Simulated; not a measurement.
**AlBH3 (doublet): PBE, r2SCAN, PBE0, B3LYP, BHLYP over vertical spin and charge gaps and displaced geometries, cc-pVDZ**

Aim: run AlBH3 (doublet) with these functionals over vertical spin and charge gaps and displaced geometries, and hold them against the top wave-function level at the same points.

The runs use an electronic-structure code, Gaussian basis; cc-pVDZ, all electrons in the functionals.

Plan: PBE, r2SCAN, PBE0, B3LYP, BHLYP, at charge 0, doublet; charge 0, quartet; charge 1, singlet; charge 1, triplet; displaced geometry v1; displaced geometry v2 (not every functional at every point).

28 further runs of the same task are left out: 6 for a known fault of the program, 7 that didn't finish, 15 set aside as unsound or not needed.

### Step 1. The geometry

The geometry is a PBE0/def2-TZVP stationary point (not a proven minimum).

5 atoms, charge 0, spin multiplicity 2.

Atoms are counted from 1 here; the program's logs count them from 0.

Bond lengths: B1–Al2 1.995 Å, B1–H3 1.197 Å, B1–H4 1.197 Å, Al2–H5 1.587 Å. Angles: Al2–B1–H3 119.3°, Al2–B1–H4 119.3°, H3–B1–H4 121.4°, B1–Al2–H5 180.0°.

As a file:

```xyz
5

B     0.0000    0.0000    1.3781
Al    0.0000    0.0000   -0.6166
H     0.0000    1.0440    1.9635
H     0.0000   -1.0440    1.9635
H     0.0000    0.0000   -2.2031
```

No dispersion term is added. B3LYP takes the VWN-RPA correlation.

The geometry shown and the zero of energy belong to the point charge 0, doublet. The yardstick, UCCSDT(Q), and other wave-function levels (R restricted, U unrestricted, valence and pair active spaces) come from earlier runs.

### Step 2. PBE, charge 0, doublet

Input file in.yaml:

```yaml
crystal:
  periodic: [false, false, false]
  atoms:
    - {symbol: B, position_ang: [0.000000, 0.000000, 1.378062]}
    - {symbol: Al, position_ang: [0.000000, 0.000000, -0.616560]}
    - {symbol: H, position_ang: [0.000000, 1.043975, 1.963476]}
    - {symbol: H, position_ang: [0.000000, -1.043975, 1.963476]}
    - {symbol: H, position_ang: [0.000000, 0.000000, -2.203146]}
basis:
  gaussian: {orbitals: cc-pVDZ}
magnetization: {spin_polarized: true, initial_magnetization: 1}
hamiltonian: {xc: {name: PBE}}
output: {orbitals: {seedname: orbitals}}
```

Command:

```sh
$ dft run in.yaml --threads 1 --pin off --events-out ev --progress --plain --max-ram 2393MiB
```

The program printed, shortened:

```text
Functional definition: PBE
  name "PBE"
  cite "Perdew, Burke & Ernzerhof, Phys. Rev. Lett. 77, 3865 (1996) doi:10.1103/PhysRevLett.77.3865"
  parent pbe
[...]
581 factors; their error is unknown
[...]
mean field -7314.30442398 eV, -268.7957297678 hartree, gradient 6.7e-5 eV, S^2 0.753350; 3 other end points of the search recorded, 0 dependent functions left out
reference -7314.30446353 eV, -268.7957312212 hartree; 11, 10 occupied and 36, 37 virtual orbitals, 581 factors
Total energy: -7314.30446353 eV, -268.7957312212 hartree
```

It took 3.2 s on 1 thread of Arm Neoverse N1, shared host.

From the report: ⟨S²⟩ of the determinant 0.753 (pure doublet: 0.75).

### Step 3. PBE, charge 0, quartet

Changes to in.yaml since step 2:

```diff
@@ -10,3 +10,3 @@
   gaussian: {orbitals: cc-pVDZ}
-magnetization: {spin_polarized: true, initial_magnetization: 1}
+magnetization: {spin_polarized: true, initial_magnetization: 3}
 hamiltonian: {xc: {name: PBE}}
```

Launched as before.

The program printed, shortened:

```text
Functional definition: PBE
  name "PBE"
  cite "Perdew, Burke & Ernzerhof, Phys. Rev. Lett. 77, 3865 (1996) doi:10.1103/PhysRevLett.77.3865"
  parent pbe
[...]
581 factors; their error is unknown
[...]
mean field -7310.68643803 eV, -268.6627712363 hartree, gradient 2.3e-5 eV, S^2 3.753145; 9 other end points of the search recorded, 0 dependent functions left out
reference -7310.68647805 eV, -268.6627727069 hartree; 12, 9 occupied and 35, 38 virtual orbitals, 581 factors
Total energy: -7310.68647805 eV, -268.6627727069 hartree
```

Wall time 8 s (1 thread of Arm Neoverse N1, shared host).

From the report: ⟨S²⟩ of the determinant 3.753 (pure quartet: 3.75).

From charge 0, doublet: +83.4 kcal/mol.

### Step 4. PBE, charge 1, singlet

Changes to in.yaml since step 3:

```diff
@@ -10,3 +10,3 @@
   gaussian: {orbitals: cc-pVDZ}
-magnetization: {spin_polarized: true, initial_magnetization: 3}
+total_charge: 1
 hamiltonian: {xc: {name: PBE}}
```

The command is unchanged.

The program printed, shortened:

```text
Functional definition: PBE
  name "PBE"
  cite "Perdew, Burke & Ernzerhof, Phys. Rev. Lett. 77, 3865 (1996) doi:10.1103/PhysRevLett.77.3865"
  parent pbe
[...]
581 factors; their error is unknown
[...]
mean field -7306.95708772 eV, -268.5257201402 hartree, gradient 1.5e-5 eV, S^2 0.000000; 0 other end points of the search recorded, 0 dependent functions left out
reference -7306.95712396 eV, -268.5257214721 hartree; 10, 10 occupied and 37, 37 virtual orbitals, 581 factors
Total energy: -7306.95712396 eV, -268.5257214721 hartree
```

Wall time 1 s (1 thread of Arm Neoverse N1, shared host).

From charge 0, doublet: +169.4 kcal/mol.

### Step 5. PBE, charge 1, triplet

Changes to in.yaml since step 4:

```diff
@@ -11,2 +11,3 @@
 total_charge: 1
+magnetization: {spin_polarized: true, initial_magnetization: 2}
 hamiltonian: {xc: {name: PBE}}
```

Same command.

The program printed, shortened:

```text
Functional definition: PBE
  name "PBE"
  cite "Perdew, Burke & Ernzerhof, Phys. Rev. Lett. 77, 3865 (1996) doi:10.1103/PhysRevLett.77.3865"
  parent pbe
[...]
581 factors; their error is unknown
[...]
mean field -7304.52008805 eV, -268.4361620544 hartree, gradient 1.6e-5 eV, S^2 2.004074; 3 other end points of the search recorded, 0 dependent functions left out
reference -7304.52012715 eV, -268.4361634910 hartree; 11, 9 occupied and 36, 38 virtual orbitals, 581 factors
Total energy: -7304.52012715 eV, -268.4361634910 hartree
```

It took 3.4 s on 1 thread of Arm Neoverse N1, shared host.

From the report: ⟨S²⟩ of the determinant 2.004 (pure triplet: 2.00).

From charge 0, doublet: +225.6 kcal/mol.

### Step 6. PBE, displaced geometry v1

Input file in.yaml:

```yaml
crystal:
  periodic: [false, false, false]
  atoms:
    - {symbol: B, position_ang: [0.003182, 0.010176, 1.389218]}
    - {symbol: Al, position_ang: [0.002349, -0.005967, -0.616557]}
    - {symbol: H, position_ang: [0.050313, 1.097318, 1.920866]}
    - {symbol: H, position_ang: [-0.052464, -1.053446, 1.950668]}
    - {symbol: H, position_ang: [-0.094849, 0.006708, -2.267443]}
basis:
  gaussian: {orbitals: cc-pVDZ}
magnetization: {spin_polarized: true, initial_magnetization: 1}
hamiltonian: {xc: {name: PBE}}
output: {orbitals: {seedname: orbitals}}
```

The command is unchanged.

The program printed, shortened:

```text
Functional definition: PBE
  name "PBE"
  cite "Perdew, Burke & Ernzerhof, Phys. Rev. Lett. 77, 3865 (1996) doi:10.1103/PhysRevLett.77.3865"
  parent pbe
[...]
581 factors; their error is unknown
[...]
mean field -7314.29994901 eV, -268.7955653154 hartree, gradient 2.1e-5 eV, S^2 0.753471; 1 other end points of the search recorded, 0 dependent functions left out
reference -7314.29998845 eV, -268.7955667648 hartree; 11, 10 occupied and 36, 37 virtual orbitals, 581 factors
Total energy: -7314.29998845 eV, -268.7955667648 hartree
```

Wall time 2.1 s (1 thread of Arm Neoverse N1, shared host).

From the report: ⟨S²⟩ of the determinant 0.753 (pure doublet: 0.75).

From charge 0, doublet: +0.1 kcal/mol.

### Step 7. PBE, displaced geometry v2

Input file in.yaml:

```yaml
crystal:
  periodic: [false, false, false]
  atoms:
    - {symbol: B, position_ang: [0.113968, -0.000552, 1.371787]}
    - {symbol: Al, position_ang: [-0.050906, 0.007822, -0.611242]}
    - {symbol: H, position_ang: [0.025714, 1.019373, 1.960614]}
    - {symbol: H, position_ang: [0.108823, -1.123846, 1.978828]}
    - {symbol: H, position_ang: [0.005764, -0.099004, -2.290677]}
basis:
  gaussian: {orbitals: cc-pVDZ}
magnetization: {spin_polarized: true, initial_magnetization: 1}
hamiltonian: {xc: {name: PBE}}
output: {orbitals: {seedname: orbitals}}
```

Same command.

The program printed, shortened:

```text
Functional definition: PBE
  name "PBE"
  cite "Perdew, Burke & Ernzerhof, Phys. Rev. Lett. 77, 3865 (1996) doi:10.1103/PhysRevLett.77.3865"
  parent pbe
[...]
581 factors; their error is unknown
[...]
mean field -7314.22730320 eV, -268.7928956311 hartree, gradient 8.4e-5 eV, S^2 0.753640; 1 other end points of the search recorded, 0 dependent functions left out
reference -7314.22734258 eV, -268.7928970784 hartree; 11, 10 occupied and 36, 37 virtual orbitals, 581 factors
Total energy: -7314.22734258 eV, -268.7928970784 hartree
```

It took 2 s on 1 thread of Arm Neoverse N1, shared host.

From the report: ⟨S²⟩ of the determinant 0.754 (pure doublet: 0.75).

From charge 0, doublet: +1.8 kcal/mol.

### Step 8. r2SCAN, charge 0, doublet

Input file in.yaml:

```yaml
crystal:
  periodic: [false, false, false]
  atoms:
    - {symbol: B, position_ang: [0.000000, 0.000000, 1.378062]}
    - {symbol: Al, position_ang: [0.000000, 0.000000, -0.616560]}
    - {symbol: H, position_ang: [0.000000, 1.043975, 1.963476]}
    - {symbol: H, position_ang: [0.000000, -1.043975, 1.963476]}
    - {symbol: H, position_ang: [0.000000, 0.000000, -2.203146]}
basis:
  gaussian: {orbitals: cc-pVDZ}
magnetization: {spin_polarized: true, initial_magnetization: 1}
hamiltonian: {xc: {name: r2SCAN}}
```

Same command.

The program printed, shortened:

```text
Functional definition: r2SCAN
  name "r2SCAN"
  cite "Furness, Kaplan, Ning, Perdew & Sun, J. Phys. Chem. Lett. 11, 8208 (2020) doi:10.1021/acs.jpclett.0c02405"
  cite "Furness, Kaplan, Ning, Perdew & Sun, J. Phys. Chem. Lett. 11, 9248 (2020) doi:10.1021/acs.jpclett.0c03077"
  parent r2scan
[...]
581 factors; their error is unknown
[...]
mean field -7318.13018402 eV, -268.9363238559 hartree, gradient 8.5e-5 eV, S^2 0.757436; 0 other end points of the search recorded, 0 dependent functions left out
reference -7318.13019823 eV, -268.9363243781 hartree; 11, 10 occupied and 36, 37 virtual orbitals, 581 factors
Total energy: -7318.13019823 eV, -268.9363243781 hartree
```

Wall time 4.7 s (1 thread of Arm Neoverse N1, shared host).

From the report: ⟨S²⟩ of the determinant 0.757 (pure doublet: 0.75).

### Step 9. r2SCAN, charge 0, quartet

Changes to in.yaml since step 8:

```diff
@@ -10,3 +10,3 @@
   gaussian: {orbitals: cc-pVDZ}
-magnetization: {spin_polarized: true, initial_magnetization: 1}
+magnetization: {spin_polarized: true, initial_magnetization: 3}
 hamiltonian: {xc: {name: r2SCAN}}
```

The command is unchanged.

The program printed, shortened:

```text
Functional definition: r2SCAN
  name "r2SCAN"
  cite "Furness, Kaplan, Ning, Perdew & Sun, J. Phys. Chem. Lett. 11, 8208 (2020) doi:10.1021/acs.jpclett.0c02405"
  cite "Furness, Kaplan, Ning, Perdew & Sun, J. Phys. Chem. Lett. 11, 9248 (2020) doi:10.1021/acs.jpclett.0c03077"
  parent r2scan
[...]
581 factors; their error is unknown
[...]
mean field -7314.57339011 eV, -268.8056140906 hartree, gradient 1.5e-5 eV, S^2 3.757276; 6 other end points of the search recorded, 0 dependent functions left out
reference -7314.57340449 eV, -268.8056146190 hartree; 12, 9 occupied and 35, 38 virtual orbitals, 581 factors
Total energy: -7314.57340449 eV, -268.8056146190 hartree
```

Run time: 14 s. Hardware: 1 thread of Arm Neoverse N1, shared host.

From the report: ⟨S²⟩ of the determinant 3.757 (pure quartet: 3.75).

From charge 0, doublet: +82.0 kcal/mol.

### Step 10. r2SCAN, charge 1, singlet

Changes to in.yaml since step 9:

```diff
@@ -10,3 +10,3 @@
   gaussian: {orbitals: cc-pVDZ}
-magnetization: {spin_polarized: true, initial_magnetization: 3}
+total_charge: 1
 hamiltonian: {xc: {name: r2SCAN}}
```

The command is unchanged.

The program printed, shortened:

```text
Functional definition: r2SCAN
  name "r2SCAN"
  cite "Furness, Kaplan, Ning, Perdew & Sun, J. Phys. Chem. Lett. 11, 8208 (2020) doi:10.1021/acs.jpclett.0c02405"
  cite "Furness, Kaplan, Ning, Perdew & Sun, J. Phys. Chem. Lett. 11, 9248 (2020) doi:10.1021/acs.jpclett.0c03077"
  parent r2scan
[...]
581 factors; their error is unknown
[...]
mean field -7310.73814872 eV, -268.6646715690 hartree, gradient 1.5e-5 eV, S^2 0.000000; 0 other end points of the search recorded, 0 dependent functions left out
reference -7310.73815953 eV, -268.6646719664 hartree; 10, 10 occupied and 37, 37 virtual orbitals, 581 factors
Total energy: -7310.73815953 eV, -268.6646719664 hartree
```

Run time: 2.5 s. Hardware: 1 thread of Arm Neoverse N1, shared host.

From charge 0, doublet: +170.5 kcal/mol.

### Step 11. r2SCAN, charge 1, triplet

Changes to in.yaml since step 10:

```diff
@@ -11,2 +11,4 @@
 total_charge: 1
+magnetization: {spin_polarized: true, initial_magnetization: 2}
 hamiltonian: {xc: {name: r2SCAN}}
+output: {forces: true}
```

Same command.

The program printed:

```text
Functional definition: r2SCAN
  name "r2SCAN"
  cite "Furness, Kaplan, Ning, Perdew & Sun, J. Phys. Chem. Lett. 11, 8208 (2020) doi:10.1021/acs.jpclett.0c02405"
  cite "Furness, Kaplan, Ning, Perdew & Sun, J. Phys. Chem. Lett. 11, 9248 (2020) doi:10.1021/acs.jpclett.0c03077"
  parent r2scan
  parameter k0 = 0.174
  parameter k1 = 0.065
  parameter a1 = 4.9479
  exchange = r2scan_x(k0 = k0, k1 = k1, a1 = a1)
  correlation = r2scan_c
581 factors; their error is unknown
mean field evaluation 1: about -7295.4592 eV, gradient 3.4e1 eV
mean field evaluation 2: about -7202.0027 eV, gradient 7.7e1 eV
mean field evaluation 4: about -7307.5919 eV, gradient 8.1e0 eV
mean field evaluation 8: about -7308.3552 eV, gradient 9.5e-2 eV
mean field evaluation 16: about -7308.3235 eV, gradient 1.0e-4 eV
mean field -7308.32348716 eV, -268.5759343935 hartree, gradient 1.4e-5 eV, S^2 2.008234; 0 other end points of the search recorded, 0 dependent functions left out
the calculation of the forces begins
reference -7308.32350152 eV, -268.5759349214 hartree; 11, 9 occupied and 36, 38 virtual orbitals, 581 factors
Total energy: -7308.32350152 eV, -268.5759349214 hartree
Atom 0 at     0.000000     0.000000     1.378062 Å, force     0.000000    -0.000000     2.321876 eV/Å
Atom 1 at     0.000000     0.000000    -0.616560 Å, force     0.000000    -0.000000    -0.609539 eV/Å
Atom 2 at     0.000000     1.043975     1.963476 Å, force    -0.000000     0.996606    -0.900503 eV/Å
Atom 3 at     0.000000    -1.043975     1.963476 Å, force    -0.000000    -0.996606    -0.900503 eV/Å
Atom 4 at     0.000000     0.000000    -2.203146 Å, force    -0.000000    -0.000000     0.088669 eV/Å
Dipole moment:    -0.000000    -0.000000    -0.349225 e Å
```

It took 5.5 s on 1 thread of Arm Neoverse N1, shared host.

From the report: ⟨S²⟩ of the determinant 2.008 (pure triplet: 2.00).

From charge 0, doublet: +226.1 kcal/mol.

### Step 12. r2SCAN, displaced geometry v1

Input file in.yaml:

```yaml
crystal:
  periodic: [false, false, false]
  atoms:
    - {symbol: B, position_ang: [0.003182, 0.010176, 1.389218]}
    - {symbol: Al, position_ang: [0.002349, -0.005967, -0.616557]}
    - {symbol: H, position_ang: [0.050313, 1.097318, 1.920866]}
    - {symbol: H, position_ang: [-0.052464, -1.053446, 1.950668]}
    - {symbol: H, position_ang: [-0.094849, 0.006708, -2.267443]}
basis:
  gaussian: {orbitals: cc-pVDZ}
magnetization: {spin_polarized: true, initial_magnetization: 1}
hamiltonian: {xc: {name: r2SCAN}}
output: {forces: true}
```

Launched as before.

The program printed:

```text
Functional definition: r2SCAN
  name "r2SCAN"
  cite "Furness, Kaplan, Ning, Perdew & Sun, J. Phys. Chem. Lett. 11, 8208 (2020) doi:10.1021/acs.jpclett.0c02405"
  cite "Furness, Kaplan, Ning, Perdew & Sun, J. Phys. Chem. Lett. 11, 9248 (2020) doi:10.1021/acs.jpclett.0c03077"
  parent r2scan
  parameter k0 = 0.174
  parameter k1 = 0.065
  parameter a1 = 4.9479
  exchange = r2scan_x(k0 = k0, k1 = k1, a1 = a1)
  correlation = r2scan_c
581 factors; their error is unknown
mean field evaluation 1: about -7313.2170 eV, gradient 2.3e1 eV
mean field evaluation 2: about -7296.6437 eV, gradient 4.5e1 eV
mean field evaluation 4: about -7318.0674 eV, gradient 2.4e0 eV
mean field evaluation 8: about -7318.1371 eV, gradient 4.8e-2 eV
mean field evaluation 16: about -7318.1062 eV, gradient 1.5e-4 eV
mean field -7318.10621346 eV, -268.9354429542 hartree, gradient 5.5e-5 eV, S^2 0.757719; 0 other end points of the search recorded, 0 dependent functions left out
the calculation of the forces begins
reference -7318.10622765 eV, -268.9354434754 hartree; 11, 10 occupied and 36, 37 virtual orbitals, 581 factors
Total energy: -7318.10622765 eV, -268.9354434754 hartree
Atom 0 at     0.003182     0.010176     1.389218 Å, force    -0.040660     0.125522    -0.223591 eV/Å
Atom 1 at     0.002349    -0.005967    -0.616557 Å, force    -0.053249     0.017768    -0.723322 eV/Å
Atom 2 at     0.050313     1.097318     1.920866 Å, force     0.017473    -0.127694     0.119153 eV/Å
Atom 3 at    -0.052464    -1.053446     1.950668 Å, force     0.022888    -0.004016     0.190333 eV/Å
Atom 4 at    -0.094849     0.006708    -2.267443 Å, force     0.053548    -0.011579     0.637426 eV/Å
Dipole moment:     0.004780    -0.008112    -0.425046 e Å
```

It took 6 s on 1 thread of Arm Neoverse N1, shared host.

From the report: ⟨S²⟩ of the determinant 0.758 (pure doublet: 0.75).

From charge 0, doublet: +0.6 kcal/mol.

[end of part 1 of 3]
